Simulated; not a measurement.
# AlSi (doublet): from Hartree-Fock to the top rungs at distance Si1–Al2 = 7.984 Å, cc-pVDZ, part 2 of 2

Gaussian basis; cc-pVDZ, core rule «outside noble gas», up to 10 orbitals frozen.

**9. CASSCF and MRCISD+Q, 7 electrons in 8 orbitals**

The input, in.yaml:

```yaml
crystal:
  periodic: [false, false, false]
  atoms:
    - {symbol: Si, position_ang: [0.000000, 0.000000, 0.000000]}
    - {symbol: Al, position_ang: [0.000000, 0.000000, 7.984000]}
basis:
  gaussian: {orbitals: cc-pVDZ}
magnetization: {spin_polarized: false, initial_magnetization: 1}
correlation: {method: fic_mrcisd_q, electrons: outside_noble_gas, active_space: {window: {electrons: 7, orbitals: 8}, shells: [{species: Al, l: s, shell: 3}, {species: Al, l: p, shell: 3}, {species: Si, l: s, shell: 3}, {species: Si, l: p, shell: 3}]}}
```

Command:

```console
> dft run in.yaml --threads 1 --pin off --events-out ev --progress --plain --max-ram 2393MiB
```

Log, cut to the lines that bear on the results:

```text
Functional definition: HF
  name "HF"
  cite "Fock, Z. Phys. 61, 126 (1930) doi:10.1007/BF01340294"
  parent pbe
[...]
609 factors; integrals over basis functions are off by at most 3.1e-8 eV
[...]
mean field -14439.91815378 eV, -530.6572044232 hartree, gradient 1.6e-6 eV, S^2 0.750000; 20 other end points of the search recorded, 0 dependent functions left out
reference -14439.91815378 eV, -530.6572044232 hartree; 14, 13 occupied and 22, 23 virtual orbitals, 609 factors
state -14442.55678781 eV, -530.7541724353 hartree
contracted CI cycle   1: correlation 0.00000000 eV, 0.0000000000 hartree, residual 7.71e0 eV
contracted CI cycle   2: correlation -2.02238244 eV, -0.0743211837 hartree, residual 1.62e0 eV
contracted CI cycle   3: correlation -2.10066993 eV, -0.0771981960 hartree, residual 2.37e-1 eV
contracted CI cycle   4: correlation -2.10272275 eV, -0.0772736360 hartree, residual 5.88e-2 eV
contracted CI cycle   5: correlation -2.10283711 eV, -0.0772778385 hartree, residual 1.08e-2 eV
contracted CI cycle   6: correlation -2.10284082 eV, -0.0772779748 hartree, residual 2.86e-3 eV
contracted CI cycle   7: correlation -2.10284107 eV, -0.0772779840 hartree, residual 9.45e-4 eV
state -14442.55678781 eV, -530.7541724353 hartree; corrected -14444.82792941 eV, -530.8376353499 hartree
Total energy: -14444.82792941 eV, -530.8376353499 hartree
Checks for a lower state left out: starts, orbital_swaps
```

It took 12 s on 1 thread of Arm Neoverse N1, shared host.

From the report: 960 determinants; active occupations 1.96, 1.91, 1.00, 1.00, 1.00, 0.05, 0.05, 0.04.

**10. CASSCF and MRCISD+Q(relaxed), 7 electrons in 8 orbitals**

The input, in.yaml:

```yaml
crystal:
  periodic: [false, false, false]
  atoms:
    - {symbol: Si, position_ang: [0.000000, 0.000000, 0.000000]}
    - {symbol: Al, position_ang: [0.000000, 0.000000, 7.984000]}
basis:
  gaussian: {orbitals: cc-pVDZ}
magnetization: {spin_polarized: false, initial_magnetization: 1}
correlation: {method: fic_mrcisd_q_relaxed, electrons: outside_noble_gas, active_space: {window: {electrons: 7, orbitals: 8}, shells: [{species: Al, l: s, shell: 3}, {species: Al, l: p, shell: 3}, {species: Si, l: s, shell: 3}, {species: Si, l: p, shell: 3}]}}
```

Same command.

Log, cut to the lines that bear on the results:

```text
Functional definition: HF
  name "HF"
  cite "Fock, Z. Phys. 61, 126 (1930) doi:10.1007/BF01340294"
  parent pbe
[...]
609 factors; integrals over basis functions are off by at most 3.1e-8 eV
[...]
mean field -14439.91815378 eV, -530.6572044232 hartree, gradient 1.6e-6 eV, S^2 0.750000; 20 other end points of the search recorded, 0 dependent functions left out
reference -14439.91815378 eV, -530.6572044232 hartree; 14, 13 occupied and 22, 23 virtual orbitals, 609 factors
state -14442.55678781 eV, -530.7541724353 hartree
contracted CI cycle   1: correlation 0.00000000 eV, 0.0000000000 hartree, residual 7.71e0 eV
contracted CI cycle   2: correlation -2.02238244 eV, -0.0743211837 hartree, residual 1.73e0 eV
contracted CI cycle   3: correlation -2.12406251 eV, -0.0780578574 hartree, residual 5.59e-1 eV
contracted CI cycle   4: correlation -2.13502855 eV, -0.0784608520 hartree, residual 1.88e-1 eV
contracted CI cycle   5: correlation -2.13637002 eV, -0.0785101503 hartree, residual 8.02e-2 eV
contracted CI cycle   6: correlation -2.13665709 eV, -0.0785206997 hartree, residual 2.87e-2 eV
contracted CI cycle   7: correlation -2.13668891 eV, -0.0785218692 hartree, residual 1.04e-2 eV
contracted CI cycle   8: correlation -2.13669261 eV, -0.0785220049 hartree, residual 3.85e-3 eV
contracted CI cycle   9: correlation -2.13669319 eV, -0.0785220263 hartree, residual 1.69e-3 eV
contracted CI cycle  10: correlation -2.13669333 eV, -0.0785220314 hartree, residual 1.10e-3 eV
contracted CI cycle  11: correlation -2.13669342 eV, -0.0785220350 hartree, residual 9.03e-4 eV
state -14442.55678781 eV, -530.7541724353 hartree; corrected -14444.87067326 eV, -530.8392061575 hartree
Total energy: -14444.87067326 eV, -530.8392061575 hartree
Checks for a lower state left out: starts, orbital_swaps
```

It took 14 s on 1 thread of Arm Neoverse N1, shared host.

From the report: 960 determinants; active occupations 1.96, 1.91, 1.00, 1.00, 1.00, 0.05, 0.05, 0.04.

**11. CASSCF and NEVPT2, 7 electrons in 8 orbitals**

The input, in.yaml:

```yaml
crystal:
  periodic: [false, false, false]
  atoms:
    - {symbol: Si, position_ang: [0.000000, 0.000000, 0.000000]}
    - {symbol: Al, position_ang: [0.000000, 0.000000, 7.984000]}
basis:
  gaussian: {orbitals: cc-pVDZ}
magnetization: {spin_polarized: false, initial_magnetization: 1}
correlation: {method: sc_nevpt2, electrons: outside_noble_gas, active_space: {window: {electrons: 7, orbitals: 8}, shells: [{species: Al, l: s, shell: 3}, {species: Al, l: p, shell: 3}, {species: Si, l: s, shell: 3}, {species: Si, l: p, shell: 3}]}}
```

The command is unchanged.

Log, cut to the lines that bear on the results:

```text
Functional definition: HF
  name "HF"
  cite "Fock, Z. Phys. 61, 126 (1930) doi:10.1007/BF01340294"
  parent pbe
[...]
609 factors; integrals over basis functions are off by at most 3.1e-8 eV
[...]
mean field -14439.91815378 eV, -530.6572044232 hartree, gradient 1.6e-6 eV, S^2 0.750000; 20 other end points of the search recorded, 0 dependent functions left out
reference -14439.91815378 eV, -530.6572044232 hartree; 14, 13 occupied and 22, 23 virtual orbitals, 609 factors
state -14442.55678781 eV, -530.7541724353 hartree
state -14442.55678781 eV, -530.7541724353 hartree; corrected -14444.10928528 eV, -530.8112256652 hartree
Total energy: -14444.10928528 eV, -530.8112256652 hartree
Checks for a lower state left out: starts, orbital_swaps
```

Run time: 11 s. Hardware: 1 thread of Arm Neoverse N1, shared host.

From the report: 960 determinants; active occupations 1.96, 1.91, 1.00, 1.00, 1.00, 0.05, 0.05, 0.04.

**12. Full CI**

The input, in.yaml:

```yaml
crystal:
  periodic: [false, false, false]
  atoms:
    - {symbol: Si, position_ang: [0.000000, 0.000000, 0.000000]}
    - {symbol: Al, position_ang: [0.000000, 0.000000, 7.984000]}
basis:
  gaussian: {orbitals: cc-pVDZ}
magnetization: {spin_polarized: false, initial_magnetization: 1}
correlation: {method: fci, electrons: outside_noble_gas}
```

The command is unchanged.

Log, cut to the lines that bear on the results:

```text
Functional definition: HF
  name "HF"
  cite "Fock, Z. Phys. 61, 126 (1930) doi:10.1007/BF01340294"
  parent pbe
[...]
609 factors; integrals over basis functions are off by at most 3.1e-8 eV
[...]
mean field -14439.91815378 eV, -530.6572044232 hartree, gradient 3.4e-11 eV, S^2 0.750000; 20 other end points of the search recorded, 0 dependent functions left out
[...]
determinant -14439.91815378 eV, -530.6572044232 hartree, with singles and doubles -14443.60519864 eV, -530.7927008228 hartree
determinant -14439.91803409 eV, -530.6572000247 hartree, with singles and doubles -14443.60531474 eV, -530.7927050892 hartree
determinant -14439.91269922 eV, -530.6570039720 hartree, with singles and doubles -14443.60171503 eV, -530.7925728024 hartree
determinant -14439.91061011 eV, -530.6569271986 hartree, with singles and doubles -14443.60039674 eV, -530.7925243562 hartree
determinant -14439.91815378 eV, -530.6572044232 hartree, with singles and doubles -14443.62168840 eV, -530.7933068101 hartree
determinant -14439.91803409 eV, -530.6572000247 hartree, with singles and doubles -14443.62167252 eV, -530.7933062266 hartree
determinant -14439.91269922 eV, -530.6570039720 hartree, with singles and doubles -14443.61836095 eV, -530.7931845287 hartree
determinant -14439.91061011 eV, -530.6569271986 hartree, with singles and doubles -14443.61708982 eV, -530.7931378157 hartree
unrestricted determinant -14441.37662127 eV, -530.7108021151 hartree, S^2 1.7958
10 core orbitals not correlated: weight in the atoms' cores, before any rotation towards them, 1.000 or more for the frozen orbitals, at most 0.000 for the correlated occupied ones
reference -14439.91815378 eV, -530.6572044232 hartree; 4, 3 occupied and 22, 23 virtual orbitals, 609 factors
state -14444.81637178 eV, -530.8372106147 hartree
Total energy: -14444.81637178 eV, -530.8372106147 hartree
```

Wall time 13 min (1 thread of Arm Neoverse N1, shared host); peak memory 1.5 GiB.

From the report: 9,719,616 determinants, symmetry A2.

**13. How many determinants matter**

Natural occupations of the FCI state about the gap (report; correlated orbitals 1 to 10): 1.913, 1.886, 0.783, 0.769, 0.560, 0.466, 0.258, 0.244, 0.011, 0.011. The count of effectively unpaired electrons, Σ n²(2 − n)², is 3.43; a single determinant of this spin has 1.

**14. Misses and costs**

The yardstick is full CI for this spin, exact in this basis with these frozen cores. Rows without a time come out of other runs: HF, MP2 and CCSD of CCSD(T), CCSDT of CCSDT(Q), CASSCF and MRCISD of the multireference runs.

| method | energy from the lowest UHF (meV) | from FCI (meV) | time |
| --- | --- | --- | --- |
| UHF | 0.0 | +3087.8 |  |
| UMP2 | -2054.8 | +1033.0 |  |
| UCCSD | -3022.8 | +65.0 |  |
| UCCSD(T) | -3068.5 | +19.3 | 21 s |
| BCCD(T) | -3062.1 | +25.7 | 16 s |
| UCCSDT | -3089.2 | -1.4 |  |
| UCCSDT(Q) | -3090.2 | -2.4 | 38 s |
| CASSCF pair | 190.8 | +3278.6 |  |
| NEVPT2 pair | -2096.1 | +991.7 | 7 s |
| MRCISD pair | -2814.0 | +273.8 |  |
| MRCISD+Q pair | -3182.3 | -94.5 | 7.5 s |
| CASSCF valence | -828.2 | +2259.6 |  |
| NEVPT2 valence | -2380.7 | +707.1 | 11 s |
| MRCISD valence | -2931.1 | +156.7 |  |
| MRCISD+Q valence | -3099.4 | -11.6 | 12 s |
| MRCISD+Q(relaxed) valence | -3142.1 | -54.3 | 14 s |
| FCI | -3087.8 | 0 | 13 min |

Among the levels timed on like hardware and quicker than the yardstick, those that no quicker one beats, quickest first: NEVPT2 pair (7 s, +991.7 meV); MRCISD+Q pair (7.5 s, -94.5 meV); MRCISD+Q valence (12 s, -11.6 meV); UCCSDT(Q) (38 s, -2.4 meV).

Not comparable, so not listed: CISD (they don't share determinant, frozen orbitals or solution with the rows shown, or repeat one).

The program flags BCCD(T) as in doubt (see the logs), so those rows may rest on another solution; read them beside their warnings.

**15. Outcome**

This closing draws on all 2 parts.

| quantity | value |
| --- | --- |
| FCI from the UHF energy | -3.0878 eV |
| UMP2 from FCI | +1033.0 meV |
| UCCSD(T) from FCI | +19.3 meV |
| UCCSDT(Q) from FCI | -2.4 meV |
| NEVPT2 pair from FCI | +991.7 meV |
| MRCISD+Q pair from FCI | -94.5 meV |
| NEVPT2 valence from FCI | +707.1 meV |
| levels within 1 kcal/mol (43 meV) | UCCSD(T), BCCD(T), UCCSDT, UCCSDT(Q), MRCISD+Q valence |
| effectively unpaired electrons | 3.43 |

UCCSD(T) misses by +19.3 meV, 0.6 % of the correlation energy. With 3.4 effectively unpaired electrons against 1 the state is strongly multireference. Coupled cluster on one determinant still stays close here. Of the multireference levels listed MRCISD+Q valence comes nearest in total energy (-11.6 meV), which doesn't show that its space is the better one. These misses are within one basis, not against nature; the frozen cores of restricted and unrestricted runs differ, which can shift their rows.

Levels on UHF freeze UHF's core orbitals, full CI those of ROHF, so the U rows can settle a little off it for that reason alone.

For cost: UCCSDT(Q) gets within 2.4 meV in 38 s, where FCI took 13 min; the quickest level in the cost chart, NEVPT2 pair, takes 7 s and misses by 991.7 meV.
